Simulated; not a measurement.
# O2+ (quartet): wave-function methods side by side at distance O1–O2 = 3.673 Å, 6-31G

Aim: climb from Hartree-Fock through coupled cluster and multireference methods for O2+ (quartet) at one geometry and basis, and see what each rung misses.

Method: 6-31G, core rule «outside noble gas», up to 2 orbitals frozen; program: unnamed code, Gaussian basis.

To be run: UHF; CCSD(T) on ROHF; CCSD(T) on UHF; BCCD(T) on ROHF; CISD as a restricted active space (open shells left free, so some higher excitations enter); CCSDT(Q) on ROHF; CCSDT(Q) on UHF; CISDTQ; CASSCF and MRCISD+Q, 5 electrons in 5 orbitals; CASSCF and NEVPT2, 5 electrons in 5 orbitals; CASSCF and MRCISD+Q, 11 electrons in 8 orbitals; CASSCF and NEVPT2, 11 electrons in 8 orbitals; Full CI.

25 further runs of the same task are left out: 1 for a known fault of the program, 20 that didn't finish, 4 set aside as unsound or not needed. Runs told in other sessions of the task aren't counted.

## (1) The geometry

The geometry derives from a PBE0/def2-TZVP stationary point (not a proven minimum). One bond is set to the value named and the two fragments are kept rigid.

2 atoms, charge 1, spin multiplicity 4.

Atoms are counted from 1 here; the program's logs count them from 0.

No contacts short enough for the rule that draws bonds.

In the tables R marks a restricted open-shell determinant and U an unrestricted one; 'pair' is the active space of 5 electrons in 5 orbitals; 'valence' is the active space of 11 electrons in 8 orbitals; energies count from the table's Hartree-Fock row.

## (2) UHF

Contents of in.yaml:

```yaml
crystal:
  periodic: [false, false, false]
  atoms:
    - {symbol: O, position_ang: [0.000000, 0.000000, 0.000000]}
    - {symbol: O, position_ang: [0.000000, 0.000000, 3.673000]}
basis:
  gaussian: {orbitals: 6-31G}
total_charge: 1
magnetization: {spin_polarized: true, initial_magnetization: 3}
hamiltonian: {xc: hf}
output: {orbitals: {seedname: orbitals}}
```

Command:

```
> dft run in.yaml --threads 1 --pin off --events-out ev --progress --plain --max-ram 2393MiB
```

The log of the run:

```text
Functional definition: HF
  name "HF"
  cite "Fock, Z. Phys. 61, 126 (1930) doi:10.1007/BF01340294"
  parent pbe
  exchange = exact_x
  correlation = 0
150 factors; integrals over basis functions are off by at most 2.5e-4 eV
mean field evaluation 1: about -4045.6142 eV, gradient 6.5e0 eV
mean field evaluation 2: about -4045.6367 eV, gradient 6.5e0 eV
mean field evaluation 4: about -4045.9715 eV, gradient 5.3e-1 eV
mean field evaluation 8: about -4045.9718 eV, gradient 4.2e-2 eV
mean field evaluation 16: about -4056.5246 eV, gradient 3.5e0 eV
mean field evaluation 32: about -4045.8459 eV, gradient 4.3e0 eV
mean field evaluation 64: about -4053.4027 eV, gradient 1.1e1 eV
mean field evaluation 96: about -4056.3491 eV, gradient 6.6e0 eV
mean field evaluation 128: about -4055.0663 eV, gradient 2.9e0 eV
mean field evaluation 160: about -4055.2342 eV, gradient 3.9e-1 eV
mean field evaluation 192: about -4045.6143 eV, gradient 6.5e0 eV
mean field evaluation 224: about -4052.5922 eV, gradient 3.6e0 eV
mean field evaluation 256: about -4056.6961 eV, gradient 1.0e-6 eV
mean field -4056.69614940 eV, -149.0808337631 hartree, gradient 1.0e-6 eV, S^2 4.755095; 9 other end points of the search recorded, 0 dependent functions left out
reference -4056.69614940 eV, -149.0808337631 hartree; 9, 6 occupied and 9, 12 virtual orbitals, 150 factors
Total energy: -4056.69614940 eV, -149.0808337631 hartree
```

Wall time 0.24 s (1 thread of Arm Neoverse V2, shared host).

From the report: ⟨S²⟩ of the determinant 4.755 (pure quartet: 3.75). The determinant of HF (⟨S²⟩ 4.76) is far from a pure spin state, so its energy mixes those of several spin states; that is harmless only where they are near-degenerate.

## (3) CCSD(T) on ROHF

Contents of in.yaml:

```yaml
crystal:
  periodic: [false, false, false]
  atoms:
    - {symbol: O, position_ang: [0.000000, 0.000000, 0.000000]}
    - {symbol: O, position_ang: [0.000000, 0.000000, 3.673000]}
basis:
  gaussian: {orbitals: 6-31G}
total_charge: 1
magnetization: {spin_polarized: false, initial_magnetization: 3}
correlation: {method: ccsd_t, electrons: outside_noble_gas}
output: {forces: true}
```

Same command.

The log of the run (excerpt; [...] marks lines left out):

```text
Functional definition: HF
  name "HF"
  cite "Fock, Z. Phys. 61, 126 (1930) doi:10.1007/BF01340294"
  parent pbe
[...]
150 factors; integrals over basis functions are off by at most 2.5e-4 eV
[...]
mean field -4054.35965253 eV, -148.9949690868 hartree, gradient 7.0e-7 eV, S^2 3.750000; 40 other end points of the search recorded, 0 dependent functions left out
[...]
determinant -4054.35965253 eV, -148.9949690868 hartree, with singles and doubles -4057.67036227 eV, -149.1166354257 hartree
determinant -4054.17265401 eV, -148.9880970178 hartree, with singles and doubles -4057.57741873 eV, -149.1132198134 hartree
determinant -4052.74623183 eV, -148.9356769696 hartree, with singles and doubles -4055.87573884 eV, -149.0506842311 hartree
determinant -4052.71568775 eV, -148.9345544956 hartree, with singles and doubles -4055.83312777 eV, -149.0491183033 hartree
[...]
unrestricted determinant -4056.69614940 eV, -149.0808337631 hartree, S^2 4.7551
2 core orbitals not correlated: weight in the atoms' cores, before any rotation towards them, 1.000 or more for the frozen orbitals, at most 0.000 for the correlated occupied ones
reference -4054.35965253 eV, -148.9949690868 hartree; 7, 4 occupied and 9, 12 virtual orbitals, 150 factors
second order -2.41630891 eV of doubles, -0.08586602 eV of singles
cycle   1  -3.36877939 eV  change    9.2e-7 eV  update   5.4e-6
[...]
cycle  26  -3.36876341 eV  change   -2.5e-8 eV  update   9.2e-8
perturbative correction -0.14528242 eV, -0.0053390303 hartree
WARN: in the space of 9 natural orbitals, full CI finds another state of this spin 2.235 eV below this run's state, or below the method's energy where it doesn't find this run's state
[...]
Total energy: -4057.87369835 eV, -149.1241078889 hartree
Atom 0 at     0.000000     0.000000     0.000000 Å, force     0.000000     0.000000     0.083189 eV/Å
Atom 1 at     0.000000     0.000000     3.673000 Å, force    -0.000000    -0.000000    -0.083189 eV/Å
Dipole moment:    -0.000000    -0.000000    -1.814395 e Å
```

Run time: 3.4 s. Hardware: 1 thread of Arm Neoverse V2, shared host.

From the report: correlation -3.5140 eV; T1 0.013; largest double amplitude 0.36. The report marks this result as in doubt.

## (4) CCSD(T) on UHF

Edit in.yaml of step 3 so:

```diff
@@ -8,3 +8,3 @@
 total_charge: 1
-magnetization: {spin_polarized: false, initial_magnetization: 3}
+magnetization: {spin_polarized: true, initial_magnetization: 3}
 correlation: {method: ccsd_t, electrons: outside_noble_gas}
```

Launched as before.

The log of the run (excerpt; [...] marks lines left out):

```text
Functional definition: HF
  name "HF"
  cite "Fock, Z. Phys. 61, 126 (1930) doi:10.1007/BF01340294"
  parent pbe
[...]
150 factors; integrals over basis functions are off by at most 2.5e-4 eV
[...]
mean field -4056.69614940 eV, -149.0808337631 hartree, gradient 1.1e-6 eV, S^2 4.755095; 35 other end points of the search recorded, 0 dependent functions left out
determinant -4056.69614940 eV, -149.0808337631 hartree, with singles and doubles -4059.78864971 eV, -149.1944810531 hartree
determinant -4056.59919950 eV, -149.0772709198 hartree, with singles and doubles -4059.64785894 eV, -149.1893070877 hartree
determinant -4056.59897503 eV, -149.0772626710 hartree, with singles and doubles -4059.63793436 eV, -149.1889423662 hartree
determinant -4056.59888596 eV, -149.0772593977 hartree, with singles and doubles -4059.63451180 eV, -149.1888165895 hartree
[...]
determinant -4045.97176651 eV, -148.6867199610 hartree, with no singles and doubles
2 core orbitals not correlated: weight in the atoms' cores, before any rotation towards them, 1.000 or more for the frozen orbitals, at most 0.000 for the correlated occupied ones
reference -4056.69614940 eV, -149.0808337631 hartree; 7, 4 occupied and 9, 12 virtual orbitals, 150 factors
second order -2.02200041 eV of doubles, -0.00000000 eV of singles
cycle   1  -3.18784349 eV  change    2.5e-6 eV  update   3.1e-6
[...]
cycle  16  -3.18779630 eV  change   -3.1e-7 eV  update   4.5e-8
perturbative correction -0.30882867 eV, -0.0113492444 hartree
WARN: these amplitudes may be one of several solutions (largest doubles amplitude 0.69, level shift 0.00 eV)
[...]
Total energy: -4060.19277437 eV, -149.2093323607 hartree
Atom 0 at     0.000000     0.000000     0.000000 Å, force     0.000000    -0.000000     0.155852 eV/Å
Atom 1 at     0.000000     0.000000     3.673000 Å, force    -0.000000    -0.000000    -0.155852 eV/Å
Dipole moment:    -0.000000    -0.000000     1.730478 e Å
```

It took 9.5 s on 1 thread of Arm Neoverse V2, shared host.

From the report: ⟨S²⟩ of the determinant 4.755 (pure quartet: 3.75); correlation -3.4966 eV; T1 0.019; largest double amplitude 0.69. The determinant of CCSD(T) (⟨S²⟩ 4.76) is far from a pure spin state, so its energy mixes those of several spin states; high orders of coupled cluster remove much of that, low ones don't. The report flags that the cluster equations may have other roots.

## (5) BCCD(T) on ROHF

Contents of in.yaml:

```yaml
crystal:
  periodic: [false, false, false]
  atoms:
    - {symbol: O, position_ang: [0.000000, 0.000000, 0.000000]}
    - {symbol: O, position_ang: [0.000000, 0.000000, 3.673000]}
basis:
  gaussian: {orbitals: 6-31G}
total_charge: 1
magnetization: {spin_polarized: false, initial_magnetization: 3}
correlation: {method: bccd_t, electrons: outside_noble_gas}
```

Launched as before.

The log of the run (excerpt; [...] marks lines left out):

```text
Functional definition: HF
  name "HF"
  cite "Fock, Z. Phys. 61, 126 (1930) doi:10.1007/BF01340294"
  parent pbe
[...]
150 factors; integrals over basis functions are off by at most 2.5e-4 eV
[...]
mean field -4054.35965253 eV, -148.9949690868 hartree, gradient 7.0e-7 eV, S^2 3.750000; 40 other end points of the search recorded, 0 dependent functions left out
[...]
determinant -4054.35965253 eV, -148.9949690868 hartree, with singles and doubles -4057.67036227 eV, -149.1166354257 hartree
determinant -4054.17265401 eV, -148.9880970178 hartree, with singles and doubles -4057.57741873 eV, -149.1132198134 hartree
determinant -4052.74623183 eV, -148.9356769696 hartree, with singles and doubles -4055.87573884 eV, -149.0506842311 hartree
determinant -4052.71568775 eV, -148.9345544956 hartree, with singles and doubles -4055.83312777 eV, -149.0491183033 hartree
[...]
determinant -4054.35965253 eV, -148.9949690868 hartree, with singles and doubles -4057.72843284 eV, -149.1187694796 hartree
determinant -4054.17265401 eV, -148.9880970178 hartree, with singles and doubles -4057.58249766 eV, -149.1134064610 hartree
unrestricted determinant -4056.69614940 eV, -149.0808337631 hartree, S^2 4.7551
2 core orbitals not correlated: weight in the atoms' cores, before any rotation towards them, 1.000 or more for the frozen orbitals, at most 0.000 for the correlated occupied ones
reference -4054.35965253 eV, -148.9949690868 hartree; 7, 4 occupied and 9, 12 virtual orbitals, 150 factors
second order -2.41630891 eV of doubles, -0.08586602 eV of singles
cycle   1  -3.36862271 eV  change    1.6e-4 eV  update   2.1e-3
[...]
cycle  13  -3.36733492 eV  change   -1.4e-6 eV  update   2.5e-6
perturbative correction -0.14756816 eV, -0.0054230299 hartree
WARN: in the space of 9 natural orbitals, full CI finds another state of this spin 2.236 eV below this run's state, or below the method's energy where it doesn't find this run's state
Total energy: -4057.87455562 eV, -149.1241393927 hartree
```

Wall time 2.7 s (1 thread of Arm Neoverse V2, shared host).

From the report: correlation -3.5149 eV; largest double amplitude 0.36. The report marks this result as in doubt.

## (6) CISD as a restricted active space (open shells left free, so some higher excitations enter)

Edit in.yaml of step 5 so:

```diff
@@ -9,2 +9,2 @@
 magnetization: {spin_polarized: false, initial_magnetization: 3}
-correlation: {method: bccd_t, electrons: outside_noble_gas}
+correlation: {active_space: {ras: {orbitals: [4, 3, 9], electrons: 11, max_holes: 2, max_particles: 2}, fixed_orbitals: true}}
```

The command is unchanged.

The log of the run (excerpt; [...] marks lines left out):

```text
Functional definition: HF
  name "HF"
  cite "Fock, Z. Phys. 61, 126 (1930) doi:10.1007/BF01340294"
  parent pbe
[...]
150 factors; integrals over basis functions are off by at most 2.5e-4 eV
[...]
mean field -4054.35965253 eV, -148.9949690868 hartree, gradient 7.0e-7 eV, S^2 3.750000; 38 other end points of the search recorded, 0 dependent functions left out
reference -4054.35965253 eV, -148.9949690868 hartree; 9, 6 occupied and 9, 12 virtual orbitals, 150 factors
state -4058.46697301 eV, -149.1459103303 hartree
Total energy: -4058.46697301 eV, -149.1459103303 hartree
```

Run time: 1.5 s. Hardware: 1 thread of Arm Neoverse V2, shared host.

From the report: 4,252 determinants.

## (7) CCSDT(Q) on ROHF

Edit in.yaml of step 6 so:

```diff
@@ -9,2 +9,2 @@
 magnetization: {spin_polarized: false, initial_magnetization: 3}
-correlation: {active_space: {ras: {orbitals: [4, 3, 9], electrons: 11, max_holes: 2, max_particles: 2}, fixed_orbitals: true}}
+correlation: {method: ccsdt_q, electrons: outside_noble_gas}
```

Same command.

The log of the run (excerpt; [...] marks lines left out):

```text
Functional definition: HF
  name "HF"
  cite "Fock, Z. Phys. 61, 126 (1930) doi:10.1007/BF01340294"
  parent pbe
[...]
238 factors; integrals over basis functions are off by at most 2.3e-8 eV
[...]
mean field -4054.35968544 eV, -148.9949702962 hartree, gradient 7.0e-7 eV, S^2 3.750000; 40 other end points of the search recorded, 0 dependent functions left out
[...]
determinant -4054.35968544 eV, -148.9949702962 hartree, with singles and doubles -4057.67047228 eV, -149.1166394686 hartree
determinant -4054.17267976 eV, -148.9880979641 hartree, with singles and doubles -4057.57750101 eV, -149.1132228373 hartree
determinant -4052.74625335 eV, -148.9356777604 hartree, with singles and doubles -4055.87582286 eV, -149.0506873189 hartree
determinant -4052.71571701 eV, -148.9345555706 hartree, with singles and doubles -4055.83317165 eV, -149.0491199158 hartree
determinant -4052.70148689 eV, -148.9340326234 hartree, with singles and doubles -4055.92547365 eV, -149.0525119516 hartree
[...]
determinant -4054.35968544 eV, -148.9949702962 hartree, with singles and doubles -4057.72852160 eV, -149.1187727416 hartree
determinant -4054.17267976 eV, -148.9880979641 hartree, with singles and doubles -4057.58258007 eV, -149.1134094893 hartree
unrestricted determinant -4056.69618178 eV, -149.0808349529 hartree, S^2 4.7551
2 core orbitals not correlated: weight in the atoms' cores, before any rotation towards them, 1.000 or more for the frozen orbitals, at most 0.000 for the correlated occupied ones
reference -4054.35968544 eV, -148.9949702962 hartree; 7, 4 occupied and 9, 12 virtual orbitals, 238 factors
second order -2.41637631 eV of doubles, -0.08586426 eV of singles
cycle   1  -2.92986172 eV  change   -4.3e-1 eV  update   4.8e-2
[...]
cycle 167  -3.60907802 eV  change   -2.5e-7 eV  update   1.3e-6
perturbative correction -0.00824834 eV, -0.0003031208 hartree
WARN: these amplitudes may be one of several solutions (largest doubles amplitude 0.98, level shift 0.00 eV)
WARN: in the space of 9 natural orbitals, full CI finds another state of this spin 2.206 eV below this run's state, or below the method's energy where it doesn't find this run's state
Total energy: -4057.97701180 eV, -149.1279045879 hartree
```

It took 13 s on 1 thread of Arm Neoverse V2, shared host.

From the report: correlation -3.6173 eV; T1 0.014; largest double amplitude 0.98. The report flags that the cluster equations may have other roots.

## (8) CCSDT(Q) on UHF

Edit in.yaml of step 7 so:

```diff
@@ -8,3 +8,3 @@
 total_charge: 1
-magnetization: {spin_polarized: false, initial_magnetization: 3}
+magnetization: {spin_polarized: true, initial_magnetization: 3}
 correlation: {method: ccsdt_q, electrons: outside_noble_gas}
```

Launched as before.

The log of the run (excerpt; [...] marks lines left out):

```text
Functional definition: HF
  name "HF"
  cite "Fock, Z. Phys. 61, 126 (1930) doi:10.1007/BF01340294"
  parent pbe
[...]
238 factors; integrals over basis functions are off by at most 2.3e-8 eV
[...]
mean field -4056.69618178 eV, -149.0808349529 hartree, gradient 1.3e-6 eV, S^2 4.755095; 32 other end points of the search recorded, 0 dependent functions left out
determinant -4056.69618178 eV, -149.0808349529 hartree, with singles and doubles -4059.78879351 eV, -149.1944863378 hartree
determinant -4056.59928350 eV, -149.0772740069 hartree, with singles and doubles -4059.68243283 eV, -149.1905776549 hartree
determinant -4056.59894861 eV, -149.0772616999 hartree, with singles and doubles -4059.63652404 eV, -149.1888905380 hartree
determinant -4056.59891186 eV, -149.0772603495 hartree, with singles and doubles -4059.63467232 eV, -149.1888224887 hartree
[...]
determinant -4054.20718574 eV, -148.9893660356 hartree, with singles and doubles -4059.20393572 eV, -149.1729932103 hartree
determinant -4054.19666441 eV, -148.9889793840 hartree, with singles and doubles -4059.15162070 eV, -149.1710706691 hartree
determinant -4045.97177153 eV, -148.6867201454 hartree, with no singles and doubles
2 core orbitals not correlated: weight in the atoms' cores, before any rotation towards them, 1.000 or more for the frozen orbitals, at most 0.000 for the correlated occupied ones
reference -4056.69618178 eV, -149.0808349529 hartree; 7, 4 occupied and 9, 12 virtual orbitals, 238 factors
second order -2.02206077 eV of doubles, -0.00000000 eV of singles
cycle   1  -2.32534614 eV  change   -3.0e-1 eV  update   4.0e-2
[...]
cycle 240  -3.58769685 eV  change   -3.3e-7 eV  update   1.0e-6
perturbative correction -0.08656456 eV, -0.0031811890 hartree
WARN: the results are in doubt because among natural orbitals the method converges to other amplitudes
Total energy: -4060.37044318 eV, -149.2158615691 hartree
In doubt: among natural orbitals the method converges to other amplitudes
```

It took 20 s on 1 thread of Arm Neoverse V2, shared host.

From the report: ⟨S²⟩ of the determinant 4.755 (pure quartet: 3.75); correlation -3.6743 eV; T1 0.118; largest double amplitude 1.18. The determinant of CCSDT(Q) (⟨S²⟩ 4.76) is far from a pure spin state, so its energy mixes those of several spin states; high orders of coupled cluster remove much of that, low ones don't. Mind the lines of doubt at the end of the log.

## (9) CISDTQ

Contents of in.yaml:

```yaml
crystal:
  periodic: [false, false, false]
  atoms:
    - {symbol: O, position_ang: [0.000000, 0.000000, 0.000000]}
    - {symbol: O, position_ang: [0.000000, 0.000000, 3.673000]}
basis:
  gaussian: {orbitals: 6-31G}
total_charge: 1
magnetization: {spin_polarized: false, initial_magnetization: 3}
correlation: {active_space: {ras: {orbitals: [4, 3, 9], electrons: 11, max_holes: 4, max_particles: 4}, fixed_orbitals: true}}
```

Launched as before.

The log of the run (excerpt; [...] marks lines left out):

```text
Functional definition: HF
  name "HF"
  cite "Fock, Z. Phys. 61, 126 (1930) doi:10.1007/BF01340294"
  parent pbe
[...]
150 factors; integrals over basis functions are off by at most 2.5e-4 eV
[...]
mean field -4054.35965253 eV, -148.9949690868 hartree, gradient 7.0e-7 eV, S^2 3.750000; 38 other end points of the search recorded, 0 dependent functions left out
reference -4054.35965253 eV, -148.9949690868 hartree; 9, 6 occupied and 9, 12 virtual orbitals, 150 factors
state -4060.24365277 eV, -149.2112021072 hartree
Total energy: -4060.24365277 eV, -149.2112021072 hartree
```

Run time: 27 s. Hardware: 1 thread of Arm Neoverse V2, shared host.

From the report: 395,771 determinants.

## (10) CASSCF and MRCISD+Q, 5 electrons in 5 orbitals

Edit in.yaml of step 9 so:

```diff
@@ -9,2 +9,2 @@
 magnetization: {spin_polarized: false, initial_magnetization: 3}
-correlation: {active_space: {ras: {orbitals: [4, 3, 9], electrons: 11, max_holes: 4, max_particles: 4}, fixed_orbitals: true}}
+correlation: {method: fic_mrcisd_q, electrons: outside_noble_gas, active_space: {window: {electrons: 5, orbitals: 5}}}
```

The command is unchanged.

The log of the run (excerpt; [...] marks lines left out):

```text
Functional definition: HF
  name "HF"
  cite "Fock, Z. Phys. 61, 126 (1930) doi:10.1007/BF01340294"
  parent pbe
[...]
150 factors; integrals over basis functions are off by at most 2.5e-4 eV
[...]
mean field -4054.35965253 eV, -148.9949690868 hartree, gradient 7.0e-7 eV, S^2 3.750000; 38 other end points of the search recorded, 0 dependent functions left out
reference -4051.80691345 eV, -148.9011576559 hartree; 9, 6 occupied and 9, 12 virtual orbitals, 150 factors
state -4057.69674423 eV, -149.1176049446 hartree
contracted CI cycle   1: correlation 0.00000000 eV, 0.0000000000 hartree, residual 1.47e1 eV
contracted CI cycle   2: correlation -2.39452500 eV, -0.0879971705 hartree, residual 1.82e0 eV
contracted CI cycle   3: correlation -2.44010002 eV, -0.0896720219 hartree, residual 2.97e-1 eV
contracted CI cycle   4: correlation -2.44151993 eV, -0.0897242026 hartree, residual 1.00e-1 eV
contracted CI cycle   5: correlation -2.44196897 eV, -0.0897407042 hartree, residual 8.36e-2 eV
contracted CI cycle   6: correlation -2.44237964 eV, -0.0897557961 hartree, residual 5.66e-2 eV
contracted CI cycle   7: correlation -2.44244484 eV, -0.0897581921 hartree, residual 1.27e-2 eV
contracted CI cycle   8: correlation -2.44244721 eV, -0.0897582795 hartree, residual 4.87e-3 eV
contracted CI cycle   9: correlation -2.44244761 eV, -0.0897582942 hartree, residual 1.98e-3 eV
contracted CI cycle  10: correlation -2.44244769 eV, -0.0897582970 hartree, residual 9.26e-4 eV
state -4057.69674423 eV, -149.1176049446 hartree; corrected -4060.21368521 eV, -149.2101008198 hartree
Total energy: -4060.21368521 eV, -149.2101008198 hartree
```

Run time: 1.3 s. Hardware: 1 thread of Arm Neoverse V2, shared host.

From the report: 9 determinants; active occupations 1.00, 1.00, 1.00, 1.00, 1.00.

(Continued in part 2 of 2.)
